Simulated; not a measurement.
# PH₄+ (singlet): one geometry, many settings at scale of all distances = 1.721

What do other methods and options give for PH₄+ (singlet) at this geometry, and how long do they take?

The runs use an electronic-structure code, Gaussian basis; the settings change from run to run.

15 further runs of the same task are left out: 4 for a known fault of the program, 8 that didn't finish, 3 set aside as unsound or not needed.

## (1) What is computed

The geometry derives from a PBE0/def2-TZVP stationary point (not a proven minimum). All distances are scaled together.

5 atoms, charge 1, spin multiplicity 1.

Atoms are counted from 1 here; the program's logs count them from 0.

No contacts short enough for the rule that draws bonds.

Geometry (Å):

```
P     0.0000    0.0000    0.0000
H     1.3891    1.3945    1.3914
H    -1.3957   -1.3874    1.3919
H    -1.3877    1.3889   -1.3985
H     1.3942   -1.3959   -1.3849
```

## (2) NEVPT4(SD)(2,4)/6-31G

Input file in.yaml:

```yaml
crystal:
  periodic: [false, false, false]
  atoms:
    - {symbol: P, position_ang: [0.000000, 0.000000, 0.000000]}
    - {symbol: H, position_ang: [1.389145, 1.394497, 1.391430]}
    - {symbol: H, position_ang: [-1.395695, -1.387432, 1.391938]}
    - {symbol: H, position_ang: [-1.387682, 1.388878, -1.398492]}
    - {symbol: H, position_ang: [1.394232, -1.395943, -1.384876]}
basis:
  gaussian: {orbitals: 6-31G, point_charges: [{charge: -1.00, position_ang: [5.645, 0.158, 0.546]}]}
total_charge: 1
correlation: {method: fic_nevpt4_sd, electrons: outside_noble_gas, active_space: {window: {electrons: 2, orbitals: 4}, states: [{multiplicity: 1, weights: [0.5, 1, 1]}, {multiplicity: 3, weights: [1]}], root: 1}}
```

Launch:

```sh
> dft run in.yaml --threads 1 --pin off --events-out ev --progress --plain --max-ram 2393MiB
```

What it wrote:

```text
Functional definition: HF
  name "HF"
  cite "Fock, Z. Phys. 61, 126 (1930) doi:10.1007/BF01340294"
  parent pbe
  exchange = exact_x
  correlation = 0
445 factors; integrals over basis functions are off by at most 6.8e-8 eV
mean field evaluation 1: about -9312.5478 eV, gradient 1.9e1 eV
mean field evaluation 2: about -9312.5457 eV, gradient 1.9e1 eV
mean field evaluation 4: about -9314.3944 eV, gradient 5.3e-1 eV
mean field evaluation 8: about -9314.3959 eV, gradient 7.5e-6 eV
mean field evaluation 16: about -9314.0685 eV, gradient 5.1e0 eV
mean field -9314.39589727 eV, -342.2977357003 hartree, gradient 2.8e-6 eV, S^2 0.000000; 3 other end points of the search recorded, 0 dependent functions left out; unrestricted orbitals would lower it
reference -9314.39589727 eV, -342.2977357003 hartree; 9, 9 occupied and 12, 12 virtual orbitals, 445 factors
state -9315.64006320 eV, -342.3434579551 hartree
state -9312.90524984 eV, -342.2429554175 hartree
state -9311.95964578 eV, -342.2082051094 hartree
state -9315.64006320 eV, -342.3434579551 hartree; corrected -9320.05796791 eV, -342.5058129583 hartree
state -9312.90524984 eV, -342.2429554175 hartree; corrected -9318.29142062 eV, -342.4408935431 hartree
state -9311.95964578 eV, -342.2082051094 hartree; corrected -9317.74345068 eV, -342.4207560192 hartree
state -9314.58742634 eV, -342.3047742637 hartree
state -9314.58742634 eV, -342.3047742637 hartree; corrected -9319.06228767 eV, -342.4692223845 hartree
Total energy: -9318.29142062 eV, -342.4408935431 hartree
```

It took 0.51 s on 1 thread of Arm Neoverse V2, shared host.

From the report: 16 determinants; active occupations (of the averaged states) 1.09, 0.45, 0.29, 0.18.

## (3) NEVPT2(4,5)/6-31G

Input file in.yaml:

```yaml
crystal:
  periodic: [false, false, false]
  atoms:
    - {symbol: P, position_ang: [0.000000, 0.000000, 0.000000]}
    - {symbol: H, position_ang: [1.389145, 1.394497, 1.391430]}
    - {symbol: H, position_ang: [-1.395695, -1.387432, 1.391938]}
    - {symbol: H, position_ang: [-1.387682, 1.388878, -1.398492]}
    - {symbol: H, position_ang: [1.394232, -1.395943, -1.384876]}
basis:
  gaussian: {orbitals: 6-31G}
total_charge: 1
correlation: {method: sc_nevpt2, electrons: all, active_space: {window: {electrons: 4, orbitals: 5}}}
```

Same command.

What it wrote:

```text
Functional definition: HF
  name "HF"
  cite "Fock, Z. Phys. 61, 126 (1930) doi:10.1007/BF01340294"
  parent pbe
  exchange = exact_x
  correlation = 0
268 factors; integrals over basis functions are off by at most 9.1e-5 eV
mean field evaluation 1: about -9309.8855 eV, gradient 1.9e1 eV
mean field evaluation 2: about -9309.8832 eV, gradient 1.9e1 eV
mean field evaluation 4: about -9311.8169 eV, gradient 5.4e-1 eV
mean field evaluation 8: about -9311.8181 eV, gradient 2.9e-7 eV
mean field -9311.81812235 eV, -342.2030042195 hartree, gradient 3.7e-6 eV, S^2 0.000000; 0 other end points of the search recorded, 0 dependent functions left out; unrestricted orbitals would lower it
reference -9311.81812235 eV, -342.2030042195 hartree; 9, 9 occupied and 12, 12 virtual orbitals, 268 factors
state -9315.28203085 eV, -342.3303005086 hartree
state -9315.28203085 eV, -342.3303005086 hartree; corrected -9317.07064425 eV, -342.3960308387 hartree
Total energy: -9317.07064425 eV, -342.3960308387 hartree
```

Run time: 0.27 s. Hardware: 1 thread of Arm Neoverse V2, shared host.

From the report: 52 determinants; active occupations 1.60, 1.60, 0.47, 0.16, 0.16.

## (4) CCSD on RHF/6-31G

Edit in.yaml of step 3 so:

```diff
@@ -11,2 +11,6 @@
 total_charge: 1
-correlation: {method: sc_nevpt2, electrons: all, active_space: {window: {electrons: 4, orbitals: 5}}}
+magnetization: {spin_polarized: false}
+correlation: {method: ccsd, electrons: valence}
+accuracy: high
+scf: {lower_state_search: off}
+output: {forces: true}
```

Same command.

What it wrote (excerpt; [...] marks lines left out):

```text
Functional definition: HF
  name "HF"
  cite "Fock, Z. Phys. 61, 126 (1930) doi:10.1007/BF01340294"
  parent pbe
[...]
456 factors; integrals over basis functions are off by at most 2.6e-9 eV
[...]
mean field -9311.81830128 eV, -342.2030107950 hartree, gradient 2.8e-8 eV, S^2 0.000000; 0 other end points of the search recorded, 0 dependent functions left out; unrestricted orbitals would lower it
5 core orbitals not correlated: weight in the atoms' cores, before any rotation towards them, 1.000 or more for the frozen orbitals, at most 0.000 for the correlated occupied ones
reference -9311.81830128 eV, -342.2030107950 hartree; 4, 4 occupied and 12, 12 virtual orbitals, 456 factors
second order -3.93408115 eV of doubles, -0.00000000 eV of singles
cycle   1  -4.76714496 eV  change   -8.3e-1 eV  update   1.7e-1
[...]
cycle  28  -5.84171342 eV  change   8.2e-11 eV  update  2.8e-10
[...]
Total energy: -9317.66001470 eV, -342.4176898035 hartree
Atom 0 at     0.000000     0.000000     0.000000 Å, force     0.000000    -0.000000    -0.000001 eV/Å
Atom 1 at     1.389145     1.394497     1.391430 Å, force    -1.192678    -1.197274    -1.194640 eV/Å
Atom 2 at    -1.395695    -1.387432     1.391938 Å, force     1.198302     1.191208    -1.195077 eV/Å
Atom 3 at    -1.387682     1.388878    -1.398492 Å, force     1.191423    -1.192450     1.200704 eV/Å
Atom 4 at     1.394232    -1.395943    -1.384876 Å, force    -1.197046     1.198516     1.189014 eV/Å
Dipole moment:    -0.000000    -0.000000     0.000000 e Å
Checks for a lower state left out: starts, cluster_reference, orbital_swaps, neighbouring_geometries, increment
```

Run time: 0.33 s. Hardware: 1 thread of Arm Neoverse V2, shared host.

From the report: correlation -5.8417 eV; T1 0.036; largest double amplitude 0.19.

## (5) CCSDT/def2-mTZVP

Edit in.yaml of step 4 so:

```diff
@@ -9,7 +9,7 @@
 basis:
-  gaussian: {orbitals: 6-31G}
+  gaussian: {orbitals: def2-mTZVP, fitting: {mean_field: def2-universal-jkfit}}
 total_charge: 1
 magnetization: {spin_polarized: false}
-correlation: {method: ccsd, electrons: valence}
-accuracy: high
+hamiltonian: {xc: {name: B3LYP}}
+correlation: {method: ccsdt, electrons: outside_noble_gas}
 scf: {lower_state_search: off}
```

The command is unchanged.

What it wrote (excerpt; [...] marks lines left out):

```text
Functional definition: B3LYP
  name "B3LYP"
  cite "Stephens, Devlin, Chabalowski & Frisch, J. Phys. Chem. 98, 11623 (1994) doi:10.1021/j100096a001"
  cite "Becke, Phys. Rev. A 38, 3098 (1988) doi:10.1103/PhysRevA.38.3098"
  cite "Lee, Yang & Parr, Phys. Rev. B 37, 785 (1988) doi:10.1103/PhysRevB.37.785"
  cite "Vosko, Wilk & Nusair, Can. J. Phys. 58, 1200 (1980) doi:10.1139/p80-159"
[...]
200 factors; integrals over basis functions are off by at most 1.1e0 eV
[...]
mean field -9334.22781092 eV, -343.0265450845 hartree, gradient 2.8e-7 eV, S^2 0.000000; 0 other end points of the search recorded, 0 dependent functions left out; unrestricted orbitals would lower it
5 core orbitals not correlated: weight in the atoms' cores, before any rotation towards them, 1.000 or more for the frozen orbitals, at most 0.000 for the correlated occupied ones
reference -9312.01002188 eV, -342.2100563970 hartree; 4, 4 occupied and 25, 25 virtual orbitals, 200 factors
second order -5.61026389 eV of doubles, -0.40343901 eV of singles
cycle   1  -6.49407434 eV  change   -4.9e-1 eV  update   1.8e-1
[...]
cycle  18  -8.17295579 eV  change   -3.0e-7 eV  update   3.1e-7
[...]
Total energy: -9320.18297767 eV, -342.5104069825 hartree
Atom 0 at     0.000000     0.000000     0.000000 Å, force    -0.000000     0.000000    -0.000000 eV/Å
Atom 1 at     1.389145     1.394497     1.391430 Å, force    -1.077394    -1.081545    -1.079166 eV/Å
Atom 2 at    -1.395695    -1.387432     1.391938 Å, force     1.082474     1.076066    -1.079560 eV/Å
Atom 3 at    -1.387682     1.388878    -1.398492 Å, force     1.076259    -1.077187     1.084643 eV/Å
Atom 4 at     1.394232    -1.395943    -1.384876 Å, force    -1.081339     1.082667     1.074083 eV/Å
Dipole moment:     0.000000     0.000000     0.000000 e Å
Checks for a lower state left out: starts, cluster_reference, orbital_swaps, neighbouring_geometries, increment
```

Wall time 3.1 s (1 thread of Arm Neoverse V2, shared host).

From the report: correlation -8.1730 eV; T1 0.018; largest double amplitude 0.20. The orbitals are Kohn-Sham ones, so correlation energy and T1 don't compare with those on Hartree-Fock orbitals.

## (6) All runs side by side

Where basis and cores are those of an earlier FCI/6-31G run (-9318.2817 eV), and the state is the same kind, the miss against it is given.

```csv
level,correlated,functions,energy (eV),from FCI (meV),time
"NEVPT4(SD)(2,4)/6-31G (excited root 1 of an average, beside a point charge)",outside noble gas,21,-9318.2914,,0.51 s
"NEVPT2(4,5)/6-31G",all,21,-9317.0706,,0.27 s
CCSD on RHF/6-31G,valence,21,-9317.6600,621.7,0.33 s
CCSDT/def2-mTZVP (on B3LYP orbitals),outside noble gas,34,-9320.1830,,3.1 s
```

## (7) Outcome

```
quantity                                        value
    runs                                            4
quickest                    NEVPT2(4,5)/6-31G, 0.27 s
 slowest  CCSDT/def2-mTZVP (on B3LYP orbitals), 3.1 s
```

What this shows: Total energies in different bases, with other cores or another treatment of relativity can't be set against each other. CCSDT/def2-mTZVP (on B3LYP orbitals) took 12 times as long as NEVPT2(4,5)/6-31G; the jobs differ in more than the method.
